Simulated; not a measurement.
# HO (doublet): one geometry, many settings at distance O1–H2 = 0.973 Å

What do other methods and options give for HO (doublet) at this geometry, and how long do they take?

The runs use an electronic-structure code, Gaussian basis; the settings change from run to run.

18 further runs of the same task are left out: 14 that didn't finish, 4 set aside as unsound or not needed.

### 1 What is computed

The geometry derives from a PBE0/def2-TZVP stationary point (not a proven minimum). One bond is set to the value named and the two fragments are kept rigid.

2 atoms, charge 0, spin multiplicity 2.

Atoms are counted from 1 here; the program's logs count them from 0.

Bond lengths: O1–H2 0.973 Å.

### 2 MP2 on UHF/pcseg-2

in.yaml

```yaml
crystal:
  periodic: [false, false, false]
  atoms:
    - {symbol: O, position_ang: [0.000000, 0.000000, 0.000000]}
    - {symbol: H, position_ang: [0.000000, 0.000000, 0.973108]}
basis:
  gaussian: {orbitals: pcseg-2, fitting: {mean_field: def2-universal-jkfit}, point_charges: [{charge: 1.00, position_ang: [4.696, 0.194, 0.023]}]}
magnetization: {spin_polarized: true, initial_magnetization: 1}
correlation: {method: mp2, electrons: outside_noble_gas}
accuracy: high
scf: {lower_state_search: off}
```

Command:

```console
dft run in.yaml --threads 1 --pin off --events-out ev --progress --plain --max-ram 2393MiB
```

Log:

```text
Functional definition: HF
  name "HF"
  cite "Fock, Z. Phys. 61, 126 (1930) doi:10.1007/BF01340294"
  parent pbe
  exchange = exact_x
  correlation = 0
these checks for a lower state are left out or cut short: stability, starts, cluster_reference, orbital_swaps, neighbouring_geometries, increment
95 factors; integrals over basis functions are off by at most 9.7e-1 eV
mean field evaluation 1: about -2051.8380 eV, gradient 1.2e1 eV
mean field evaluation 2: about -2052.2786 eV, gradient 4.0e0 eV
mean field evaluation 4: about -2052.3409 eV, gradient 2.3e-1 eV
mean field -2052.34140906 eV, -75.4221556558 hartree, gradient 1.8e-8 eV, S^2 0.756600; 0 other end points of the search recorded, 0 dependent functions left out
1 core orbitals not correlated: weight in the atoms' cores, before any rotation towards them, 1.000 or more for the frozen orbitals, at most 0.000 for the correlated occupied ones
reference -2052.34140906 eV, -75.4221556558 hartree; 4, 3 occupied and 39, 40 virtual orbitals, 95 factors
second order -5.30182944 eV of doubles, -0.00000000 eV of singles
Total energy: -2057.64323849 eV, -75.6169942939 hartree
Checks for a lower state left out: stability, starts, cluster_reference, orbital_swaps, neighbouring_geometries, increment
```

Run time: 0.09 s. Hardware: 1 thread of Arm Neoverse V1, shared host.

From the report: ⟨S²⟩ of the determinant 0.757 (pure doublet: 0.75).

### 3 BCCD(T) on ROHF/STO-3G

in.yaml

```yaml
crystal:
  periodic: [false, false, false]
  atoms:
    - {symbol: O, position_ang: [0.000000, 0.000000, 0.000000]}
    - {symbol: H, position_ang: [0.000000, 0.000000, 0.973108]}
basis:
  gaussian: {orbitals: STO-3G}
magnetization: {spin_polarized: false, initial_magnetization: 1}
correlation: {method: bccd_t, electrons: valence, diis_vectors: 4}
```

The command is unchanged.

Log:

```text
Functional definition: HF
  name "HF"
  cite "Fock, Z. Phys. 61, 126 (1930) doi:10.1007/BF01340294"
  parent pbe
  exchange = exact_x
  correlation = 0
76 factors; integrals over basis functions are off by at most 1.0e-5 eV
mean field evaluation 1: about -2023.0641 eV, gradient 9.7e0 eV
mean field evaluation 2: about -2023.0743 eV, gradient 9.8e0 eV
mean field evaluation 4: about -2023.4898 eV, gradient 1.9e-1 eV
mean field evaluation 8: about -2023.4896 eV, gradient 8.8e-6 eV
mean field evaluation 16: about -2023.4898 eV, gradient 2.0e-1 eV
mean field -2023.48959509 eV, -74.3618710489 hartree, gradient 8.8e-6 eV, S^2 0.750000; 2 other end points of the search recorded, 0 dependent functions left out
mean field evaluation 32: about -2023.5199 eV, gradient 6.3e-5 eV
1 core orbitals not correlated: weight in the atoms' cores, before any rotation towards them, 1.000 or more for the frozen orbitals, at most 0.000 for the correlated occupied ones
reference -2023.48959509 eV, -74.3618710489 hartree; 4, 3 occupied and 1, 2 virtual orbitals, 76 factors
second order -0.43817782 eV of doubles, -0.01462653 eV of singles
cycle   1  -0.61043381 eV  change   -1.6e-1 eV  update   3.0e-2
cycle   2  -0.69833325 eV  change   -8.8e-2 eV  update   1.2e-2
cycle   3  -0.69999382 eV  change   -1.7e-3 eV  update   3.0e-3
cycle   4  -0.70177862 eV  change   -1.8e-3 eV  update   1.1e-3
cycle   5  -0.70148712 eV  change    2.9e-4 eV  update   3.6e-4
cycle   6  -0.70175970 eV  change   -2.7e-4 eV  update   1.2e-4
cycle   7  -0.70181355 eV  change   -5.4e-5 eV  update   3.0e-5
cycle   8  -0.70180334 eV  change    1.0e-5 eV  update   7.8e-6
cycle   9  -0.70180175 eV  change    1.6e-6 eV  update   1.0e-6
perturbative correction -0.00000803 eV, -0.0000002950 hartree
Total energy: -2024.19140486 eV, -74.3876620825 hartree
```

It took 0.12 s on 1 thread of Arm Neoverse V1, shared host.

From the report: correlation -0.7018 eV; largest double amplitude 0.10.

### 4 MRCISD+Q(relaxed)(1,2)/STO-3G

in.yaml, as its differences from that of step 3:

```diff
@@ -8,2 +8,2 @@
 magnetization: {spin_polarized: false, initial_magnetization: 1}
-correlation: {method: bccd_t, electrons: valence, diis_vectors: 4}
+correlation: {method: fic_mrcisd_q_relaxed, electrons: all, active_space: {window: {electrons: 1, orbitals: 2}}}
```

Same command.

Log:

```text
Functional definition: HF
  name "HF"
  cite "Fock, Z. Phys. 61, 126 (1930) doi:10.1007/BF01340294"
  parent pbe
  exchange = exact_x
  correlation = 0
76 factors; integrals over basis functions are off by at most 1.0e-5 eV
mean field evaluation 1: about -2023.0641 eV, gradient 9.7e0 eV
mean field evaluation 2: about -2023.0743 eV, gradient 9.8e0 eV
mean field evaluation 4: about -2023.4898 eV, gradient 1.9e-1 eV
mean field evaluation 8: about -2023.4896 eV, gradient 8.8e-6 eV
mean field -2023.48959509 eV, -74.3618710489 hartree, gradient 8.8e-6 eV, S^2 0.750000; 2 other end points of the search recorded, 0 dependent functions left out
reference -2023.48959509 eV, -74.3618710489 hartree; 5, 4 occupied and 1, 2 virtual orbitals, 76 factors
state -2023.48959509 eV, -74.3618710489 hartree
contracted CI cycle   1: correlation 0.00000000 eV, 0.0000000000 hartree, residual 5.76e0 eV
contracted CI cycle   2: correlation -0.67983797 eV, -0.0249835846 hartree, residual 1.36e0 eV
contracted CI cycle   3: correlation -0.70187037 eV, -0.0257932605 hartree, residual 4.55e-1 eV
contracted CI cycle   4: correlation -0.70266632 eV, -0.0258225109 hartree, residual 1.30e-1 eV
contracted CI cycle   5: correlation -0.70270779 eV, -0.0258240351 hartree, residual 2.09e-2 eV
contracted CI cycle   6: correlation -0.70270936 eV, -0.0258240926 hartree, residual 4.04e-3 eV
contracted CI cycle   7: correlation -0.70270941 eV, -0.0258240946 hartree, residual 5.89e-4 eV
state -2023.48959509 eV, -74.3618710489 hartree; corrected -2024.20411788 eV, -74.3881292772 hartree
Total energy: -2024.20411788 eV, -74.3881292772 hartree
```

Run time: 0.15 s. Hardware: 1 thread of Arm Neoverse V1, shared host.

From the report: 1 determinant; active occupations 1.00, 0.00.

### 5 BCCD(T) on UHF/6-31++G**

in.yaml

```yaml
crystal:
  periodic: [false, false, false]
  atoms:
    - {symbol: O, position_ang: [0.000000, 0.000000, 0.000000]}
    - {symbol: H, position_ang: [0.000000, 0.000000, 0.973108]}
basis:
  gaussian: {orbitals: "6-31++G**"}
magnetization: {spin_polarized: true, initial_magnetization: 1}
correlation: {method: bccd_t, electrons: valence, diis_vectors: 4}
```

Same command.

Log:

```text
Functional definition: HF
  name "HF"
  cite "Fock, Z. Phys. 61, 126 (1930) doi:10.1007/BF01340294"
  parent pbe
  exchange = exact_x
  correlation = 0
224 factors; integrals over basis functions are off by at most 4.9e-4 eV
mean field evaluation 1: about -2051.0702 eV, gradient 1.1e1 eV
mean field evaluation 2: about -2051.0712 eV, gradient 1.1e1 eV
mean field evaluation 4: about -2051.5427 eV, gradient 1.1e0 eV
mean field evaluation 8: about -2051.5490 eV, gradient 7.2e-4 eV
mean field evaluation 16: about -2048.5177 eV, gradient 1.7e1 eV
mean field evaluation 32: about -2051.5495 eV, gradient 1.1e-1 eV
mean field -2051.54901542 eV, -75.3930357268 hartree, gradient 4.2e-6 eV, S^2 0.756248; 2 other end points of the search recorded, 0 dependent functions left out
1 core orbitals not correlated: weight in the atoms' cores, before any rotation towards them, 1.000 or more for the frozen orbitals, at most 0.000 for the correlated occupied ones
reference -2051.54901542 eV, -75.3930357268 hartree; 4, 3 occupied and 20, 21 virtual orbitals, 224 factors
second order -4.03314002 eV of doubles, -0.00000000 eV of singles
cycle   1  -4.30344288 eV  change   -2.7e-1 eV  update   4.1e-2
cycle   2  -4.39252643 eV  change   -8.9e-2 eV  update   1.3e-2
cycle   3  -4.42165027 eV  change   -2.9e-2 eV  update   7.0e-3
cycle   4  -4.42125716 eV  change    3.9e-4 eV  update   2.5e-3
cycle   5  -4.42180664 eV  change   -5.5e-4 eV  update   9.9e-4
cycle   6  -4.42222975 eV  change   -4.2e-4 eV  update   3.3e-4
cycle   7  -4.42235833 eV  change   -1.3e-4 eV  update   1.0e-4
cycle   8  -4.42238941 eV  change   -3.1e-5 eV  update   3.8e-5
cycle   9  -4.42239883 eV  change   -9.4e-6 eV  update   1.6e-5
cycle  10  -4.42239766 eV  change    1.2e-6 eV  update   7.1e-6
perturbative correction -0.06741001 eV, -0.0024772723 hartree
Total energy: -2056.03882309 eV, -75.5580331154 hartree
```

Wall time 0.51 s (1 thread of Arm Neoverse V1, shared host).

From the report: ⟨S²⟩ of the determinant 0.756 (pure doublet: 0.75); correlation -4.4898 eV; largest double amplitude 0.04.

### 6 MRCISD+Q(relaxed)(5,6)/cc-pVDZ

in.yaml

```yaml
crystal:
  periodic: [false, false, false]
  atoms:
    - {symbol: O, position_ang: [0.000000, 0.000000, 0.000000]}
    - {symbol: H, position_ang: [0.000000, 0.000000, 0.973108]}
basis:
  gaussian: {orbitals: cc-pVDZ}
magnetization: {spin_polarized: false, initial_magnetization: 1}
correlation: {method: fic_mrcisd_q_relaxed, electrons: outside_noble_gas, active_space: {window: {electrons: 5, orbitals: 6}}}
scf: {lower_state_search: off}
```

The command is unchanged.

Log:

```text
Functional definition: HF
  name "HF"
  cite "Fock, Z. Phys. 61, 126 (1930) doi:10.1007/BF01340294"
  parent pbe
  exchange = exact_x
  correlation = 0
these checks for a lower state are left out or cut short: stability, starts, cluster_reference, orbital_swaps, neighbouring_geometries, increment
175 factors; integrals over basis functions are off by at most 1.1e-3 eV
mean field evaluation 1: about -2051.1005 eV, gradient 1.3e1 eV
mean field evaluation 2: about -2051.1006 eV, gradient 1.3e1 eV
mean field evaluation 4: about -2051.4607 eV, gradient 1.2e0 eV
mean field evaluation 8: about -2051.4641 eV, gradient 1.7e-4 eV
mean field -2051.46408174 eV, -75.3899144717 hartree, gradient 2.2e-6 eV, S^2 0.750000; 0 other end points of the search recorded, 0 dependent functions left out
reference -2051.46408174 eV, -75.3899144717 hartree; 5, 4 occupied and 14, 15 virtual orbitals, 175 factors
state -2053.15963664 eV, -75.4522249648 hartree
contracted CI cycle   1: correlation 0.00000000 eV, 0.0000000000 hartree, residual 1.95e1 eV
contracted CI cycle   2: correlation -2.79758569 eV, -0.1028093777 hartree, residual 2.89e0 eV
contracted CI cycle   3: correlation -2.86468402 eV, -0.1052751959 hartree, residual 7.61e-1 eV
contracted CI cycle   4: correlation -2.86956627 eV, -0.1054546155 hartree, residual 3.22e-1 eV
contracted CI cycle   5: correlation -2.87053268 eV, -0.1054901302 hartree, residual 9.95e-2 eV
contracted CI cycle   6: correlation -2.87064164 eV, -0.1054941344 hartree, residual 3.49e-2 eV
contracted CI cycle   7: correlation -2.87065623 eV, -0.1054946705 hartree, residual 1.34e-2 eV
contracted CI cycle   8: correlation -2.87065873 eV, -0.1054947624 hartree, residual 6.25e-3 eV
contracted CI cycle   9: correlation -2.87065915 eV, -0.1054947780 hartree, residual 2.14e-3 eV
contracted CI cycle  10: correlation -2.87065920 eV, -0.1054947798 hartree, residual 8.19e-4 eV
state -2053.15963664 eV, -75.4522249648 hartree; corrected -2056.10047135 eV, -75.5602986472 hartree
Total energy: -2056.10047135 eV, -75.5602986472 hartree
Checks for a lower state left out: stability, starts, cluster_reference, orbital_swaps, neighbouring_geometries, increment
```

It took 0.72 s on 1 thread of Arm Neoverse V1, shared host.

From the report: 300 determinants; active occupations 1.99, 1.97, 0.99, 0.03, 0.01, 0.01.

### 7 MRCISD+Q(relaxed)(5,5)/def2-SVP

in.yaml

```yaml
crystal:
  periodic: [false, false, false]
  atoms:
    - {symbol: O, position_ang: [0.000000, 0.000000, 0.000000]}
    - {symbol: H, position_ang: [0.000000, 0.000000, 0.973108]}
basis:
  gaussian: {orbitals: def2-SVP}
magnetization: {spin_polarized: false, initial_magnetization: 1}
correlation: {method: fic_mrcisd_q_relaxed, electrons: outside_noble_gas, active_space: {window: {electrons: 5, orbitals: 5}, states: [{multiplicity: 2, weights: [1, 1, 0.5, 1]}], root: 0}}
scf: {lower_state_search: off}
```

Same command.

Log:

```text
Functional definition: HF
  name "HF"
  cite "Fock, Z. Phys. 61, 126 (1930) doi:10.1007/BF01340294"
  parent pbe
  exchange = exact_x
  correlation = 0
these checks for a lower state are left out or cut short: stability, starts, cluster_reference, orbital_swaps, neighbouring_geometries, increment
275 factors; integrals over basis functions are off by at most 2.0e-7 eV
mean field evaluation 1: about -2049.2156 eV, gradient 1.3e1 eV
mean field evaluation 2: about -2049.2157 eV, gradient 1.3e1 eV
mean field evaluation 4: about -2049.5877 eV, gradient 1.2e0 eV
mean field evaluation 8: about -2049.5912 eV, gradient 1.7e-4 eV
mean field -2049.59119285 eV, -75.3210870746 hartree, gradient 1.3e-6 eV, S^2 0.750000; 0 other end points of the search recorded, 0 dependent functions left out
reference -2049.59119285 eV, -75.3210870746 hartree; 5, 4 occupied and 14, 15 virtual orbitals, 275 factors
state -2050.07460966 eV, -75.3388523144 hartree
state -2050.07460966 eV, -75.3388523144 hartree
state -2044.74445097 eV, -75.1429725956 hartree
state -2041.61096989 eV, -75.0278192898 hartree
contracted CI cycle   1: correlation 0.00000000 eV, 0.0000000000 hartree, residual 2.20e1 eV
contracted CI cycle   2: correlation -3.86352135 eV, -0.1419817908 hartree, residual 3.55e0 eV
contracted CI cycle   3: correlation -3.98043876 eV, -0.1462784265 hartree, residual 1.19e0 eV
contracted CI cycle   4: correlation -3.99573993 eV, -0.1468407339 hartree, residual 3.54e-1 eV
contracted CI cycle   5: correlation -3.99702787 eV, -0.1468880649 hartree, residual 9.09e-2 eV
contracted CI cycle   6: correlation -3.99711374 eV, -0.1468912208 hartree, residual 2.61e-2 eV
contracted CI cycle   7: correlation -3.99712099 eV, -0.1468914870 hartree, residual 7.68e-3 eV
contracted CI cycle   8: correlation -3.99712153 eV, -0.1468915068 hartree, residual 1.85e-3 eV
contracted CI cycle   9: correlation -3.99712156 eV, -0.1468915081 hartree, residual 4.90e-4 eV
contracted CI cycle   1: correlation -0.00000000 eV, -0.0000000000 hartree, residual 2.20e1 eV
contracted CI cycle   2: correlation -3.86352135 eV, -0.1419817908 hartree, residual 3.55e0 eV
contracted CI cycle   3: correlation -3.98043876 eV, -0.1462784265 hartree, residual 1.19e0 eV
contracted CI cycle   4: correlation -3.99573993 eV, -0.1468407339 hartree, residual 3.54e-1 eV
contracted CI cycle   5: correlation -3.99702787 eV, -0.1468880649 hartree, residual 9.09e-2 eV
contracted CI cycle   6: correlation -3.99711375 eV, -0.1468912208 hartree, residual 2.61e-2 eV
contracted CI cycle   7: correlation -3.99712099 eV, -0.1468914871 hartree, residual 7.68e-3 eV
contracted CI cycle   8: correlation -3.99712153 eV, -0.1468915068 hartree, residual 1.85e-3 eV
contracted CI cycle   9: correlation -3.99712156 eV, -0.1468915081 hartree, residual 4.90e-4 eV
state -2050.07460966 eV, -75.3388523144 hartree; corrected -2054.22587758 eV, -75.4914085968 hartree
state -2050.07460966 eV, -75.3388523144 hartree; corrected -2054.22587758 eV, -75.4914085968 hartree
contracted CI cycle   1: correlation 0.00000000 eV, 0.0000000000 hartree, residual 2.32e1 eV
contracted CI cycle   2: correlation -4.59893520 eV, -0.1690077514 hartree, residual 4.42e0 eV
contracted CI cycle   3: correlation -4.86299414 eV, -0.1787117382 hartree, residual 1.76e0 eV
contracted CI cycle   4: correlation -4.91913788 eV, -0.1807749829 hartree, residual 8.63e-1 eV
contracted CI cycle   5: correlation -4.92961409 eV, -0.1811599764 hartree, residual 2.81e-1 eV
contracted CI cycle   6: correlation -4.93046698 eV, -0.1811913194 hartree, residual 8.26e-2 eV
contracted CI cycle   7: correlation -4.93056285 eV, -0.1811948428 hartree, residual 3.90e-2 eV
contracted CI cycle   8: correlation -4.93058034 eV, -0.1811954856 hartree, residual 1.17e-2 eV
contracted CI cycle   9: correlation -4.93058217 eV, -0.1811955528 hartree, residual 3.81e-3 eV
contracted CI cycle  10: correlation -4.93058236 eV, -0.1811955595 hartree, residual 1.32e-3 eV
contracted CI cycle  11: correlation -4.93058237 eV, -0.1811955602 hartree, residual 3.21e-4 eV
state -2044.74445097 eV, -75.1429725956 hartree; corrected -2050.01538901 eV, -75.3366759957 hartree
contracted CI cycle   1: correlation 0.00000000 eV, 0.0000000000 hartree, residual 2.06e1 eV
contracted CI cycle   2: correlation -3.67792840 eV, -0.1351613757 hartree, residual 2.95e0 eV
contracted CI cycle   3: correlation -3.77168328 eV, -0.1386068042 hartree, residual 9.12e-1 eV
contracted CI cycle   4: correlation -3.77980943 eV, -0.1389054346 hartree, residual 2.94e-1 eV
contracted CI cycle   5: correlation -3.78071806 eV, -0.1389388259 hartree, residual 9.23e-2 eV
contracted CI cycle   6: correlation -3.78080364 eV, -0.1389419710 hartree, residual 2.45e-2 eV
contracted CI cycle   7: correlation -3.78080954 eV, -0.1389421880 hartree, residual 6.52e-3 eV
contracted CI cycle   8: correlation -3.78081000 eV, -0.1389422049 hartree, residual 1.77e-3 eV
contracted CI cycle   9: correlation -3.78081004 eV, -0.1389422063 hartree, residual 5.29e-4 eV
state -2041.61096989 eV, -75.0278192898 hartree; corrected -2045.54658088 eV, -75.1724503260 hartree
Total energy: -2054.22587758 eV, -75.4914085968 hartree
Checks for a lower state left out: stability, starts, cluster_reference, orbital_swaps, neighbouring_geometries, increment
```

Wall time 1.1 s (1 thread of Arm Neoverse V1, shared host).

From the report: 24 determinants; active occupations (of the averaged states) 1.83, 1.43, 1.43, 0.30, 0.01.

### 8 NEVPT2(3,8)/cc-pVDZ

in.yaml

```yaml
crystal:
  periodic: [false, false, false]
  atoms:
    - {symbol: O, position_ang: [0.000000, 0.000000, 0.000000]}
    - {symbol: H, position_ang: [0.000000, 0.000000, 0.973108]}
basis:
  gaussian: {orbitals: cc-pVDZ}
magnetization: {spin_polarized: false, initial_magnetization: 1}
correlation: {method: sc_nevpt2, electrons: outside_noble_gas, active_space: {window: {electrons: 3, orbitals: 8}, states: [{multiplicity: 2, weights: [1, 1, 0.5, 1]}]}}
scf: {lower_state_search: off}
output: {forces: true}
```

Same command.

Log:

```text
Functional definition: HF
  name "HF"
  cite "Fock, Z. Phys. 61, 126 (1930) doi:10.1007/BF01340294"
  parent pbe
  exchange = exact_x
  correlation = 0
these checks for a lower state are left out or cut short: stability, starts, cluster_reference, orbital_swaps, neighbouring_geometries, increment
276 factors; integrals over basis functions are off by at most 1.7e-7 eV
mean field evaluation 1: about -2051.1005 eV, gradient 1.3e1 eV
mean field evaluation 2: about -2051.1006 eV, gradient 1.3e1 eV
mean field evaluation 4: about -2051.4607 eV, gradient 1.2e0 eV
mean field evaluation 8: about -2051.4641 eV, gradient 1.7e-4 eV
mean field -2051.46408609 eV, -75.3899146316 hartree, gradient 2.2e-6 eV, S^2 0.750000; 0 other end points of the search recorded, 0 dependent functions left out
reference -2051.46408609 eV, -75.3899146316 hartree; 5, 4 occupied and 14, 15 virtual orbitals, 276 factors
state -2052.16272986 eV, -75.4155893164 hartree
state -2052.16272986 eV, -75.4155893164 hartree
state -2043.55530954 eV, -75.0992724541 hartree
state -2041.96729964 eV, -75.0409141666 hartree
state -2052.16272986 eV, -75.4155893164 hartree; corrected -2055.48571426 eV, -75.5377067407 hartree
state -2052.16272986 eV, -75.4155893164 hartree; corrected -2055.48571426 eV, -75.5377067407 hartree
state -2043.55530954 eV, -75.0992724541 hartree; corrected -2046.86470129 eV, -75.2208903578 hartree
state -2041.96729964 eV, -75.0409141666 hartree; corrected -2045.27216047 eV, -75.1623655620 hartree
the calculation of the forces begins
Total energy: -2051.33598275 eV, -75.3852069206 hartree
Atom 0 at     0.000000     0.000000     0.000000 Å, force     0.000000    -0.000000    -3.990542 eV/Å
Atom 1 at     0.000000     0.000000     0.973108 Å, force    -0.000000     0.000000     3.990542 eV/Å
Dipole moment:    -0.000000     0.000000    -0.016468 e Å
Checks for a lower state left out: stability, starts, cluster_reference, orbital_swaps, neighbouring_geometries, increment
```

It took 1.1 s on 1 thread of Arm Neoverse V1, shared host.

From the report: 56 determinants; active occupations (of the averaged states) 1.28, 1.28, 0.43, 0.01, 0.01, 0.00, 0.00, 0.00.

(Continued in part 2 of 2.)
